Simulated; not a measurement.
Input:

CaB6:
```cif
data_B6Ca
_chemical_formula_sum 'Ca1 B6'
_space_group_name_H-M_alt 'Pm-3m'
_space_group_IT_number 221
_space_group_name_Hall '-P 4 2 3'
_cell_length_a 4.13699
_cell_length_b 4.13699
_cell_length_c 4.13699
_cell_angle_alpha 90.000
_cell_angle_beta 90.000
_cell_angle_gamma 90.000
loop_
_atom_site_label
_atom_site_type_symbol
_atom_site_symmetry_multiplicity
_atom_site_Wyckoff_symbol
_atom_site_fract_x
_atom_site_fract_y
_atom_site_fract_z
_atom_site_occupancy
Ca1 Ca 1 a 0.00000 0.00000 0.00000 1
B1 B 6 f 0.20195 0.50000 0.50000 1
```

This is the r²SCAN-relaxed structure.

Q: All from the unnamed program at the r²SCAN level (PAW), unless another level is named. Estimate the electronic character.

A: no gap, with almost no states at the Fermi level (zero-gap or semimetallic).

Q: What about the formation energy from the elements (no fitted shifts)?

A: -0.48 eV/atom.

The cell was relaxed with r²SCAN under the symmetry of its start. The measured gap is 1.00 eV (temperature not stated; as given in Zhigang Wu, D. J. Singh, R. E. Cohen, Physical Review B (2004), arXiv:cond-mat/0401246), which this level misses. The references are the lowest solids computed at this level, not always the standard phases.

Potentials: the later of the program's two PAW sets.
